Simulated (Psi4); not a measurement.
# wB97M-V/def2-TZVPP (density fitting) run of CH6Si (SMILES C[SiH3])

Aim: the energy of CH6Si. 

Program for the calculation: Psi4 1.11.

**Measured values to compare with.**

From NIST CCCBDB, for the gas: dipole moment 0.74 D.

The runs below are set against these values where they give the same quantity.

### 1 The molecule

CH6Si: 8 atoms, total charge 0, spin state singlet. SMILES: `C[SiH3]`.

Bond lengths: C1–Si2 1.871 Å, C1–H3 1.092 Å, C1–H4 1.092 Å, C1–H5 1.092 Å, Si2–H6 1.488 Å, Si2–H7 1.488 Å, Si2–H8 1.488 Å. Some angles: C1–Si2–H6 110.6°, C1–Si2–H7 110.8°, C1–Si2–H8 110.7°, Si2–C1–H3 110.7°, Si2–C1–H4 110.9°, Si2–C1–H5 110.8°, H6–Si2–H7 108.2°, H6–Si2–H8 108.2°, H7–Si2–H8 108.2°, H3–C1–H4 108.1°.

### 2 The energy at wB97M-V/def2-TZVPP (density fitting)

calc.in reads:

```
memory 3300 MB

molecule mol {
  0 1
  C
  Si 1 1.870838
  H 1 1.092178 2 110.71871
  H 1 1.092066 3 108.11675 2 121.66083
  H 1 1.092137 4 108.12356 3 -116.8124
  H 2 1.488217 1 110.62907 4 -179.59121
  H 2 1.488193 6 108.21987 1 121.49912
  H 2 1.488196 7 108.2073 6 -117.06349
  units angstrom
  symmetry c1
}

set globals {
  basis                def2-TZVPP
  scf_type             df
  dft_radial_points    99
  dft_spherical_points 590
  dft_vv10_postscf     true
}

e_tot, wfn = energy("wb97m-v", return_wfn=True)
print_variables()
```

The run is started by

```
$ psi4 -n 2 calc.in calc.out
```

calc.out:

```text
[...]
  Running in c1 symmetry.
[...]
  Nuclear repulsion =   62.846681566282847
[...]
  Multiplicity = 1
[...]
  Nalpha       = 13
  Nbeta        = 13
[...]
    Number of basis functions: 157
[...]
   @DF-RKS iter   1:  -331.12943761207765   -4.40890e-01   3.56162e-03 ADIIS/DIIS
[...]
   @DF-RKS iter   7:  -331.27340706949093   -1.80621e-07   4.76114e-07 DIIS
[...]
    Orbital Energies [Eh]
    ---------------------
    Doubly Occupied:
       1A    -66.397404     2A    -10.331976     3A     -5.433619
       4A     -3.747177     5A     -3.747176     6A     -3.746649
       7A     -0.825597     8A     -0.634124     9A     -0.518866
      10A     -0.518838    11A     -0.430114    12A     -0.430100
      13A     -0.425092
[...]
  @DF-RKS Final Energy:  -331.16730240704743
   => Energetics <=
    Nuclear Repulsion Energy =             62.8466815662828466
    One-Electron Energy =                -580.6830507430528314
    Two-Electron Energy =                 207.5752775388862403
    DFT Exchange-Correlation Energy =     -21.0123726079537789
    Empirical Dispersion Energy =           0.0000000000000000
    VV10 Nonlocal Energy =                  0.1061618387901098
    Total Energy =                       -331.1673024070474298
[...]
 Multipole Moments:
 ------------------------------------------------------------------------------------
     Multipole            Electronic (a.u.)      Nuclear  (a.u.)        Total (a.u.)
 ------------------------------------------------------------------------------------
 L = 1.  Multiply by 2.5417464519 to convert [e a0] to [Debye]
 Dipole X            :         -0.0022791            0.0021184           -0.0001607
 Dipole Y            :         -0.0026867            0.0025072           -0.0001795
 Dipole Z            :          1.1570432           -1.4758247           -0.3187815
 Magnitude           :                                                    0.3187816
[...]
```

Wall time 20 s (2 threads of Intel Xeon 6975P-C (Granite Rapids), shared host); peak memory 2.4 GiB.

### 3 Summary of results

At wB97M-V/def2-TZVPP (density fitting):

| quantity | value |
| --- | --- |
| total energy | -331.16730 Eh |
| dipole moment | 0.81 D |
| HOMO energy | -11.57 eV |
| LUMO energy | 2.10 eV |
| HOMO–LUMO gap | 13.67 eV |

Experiment gives 0.74 D for the dipole moment (NIST CCCBDB), so the computed value is 0.07 D (9 %) too high.
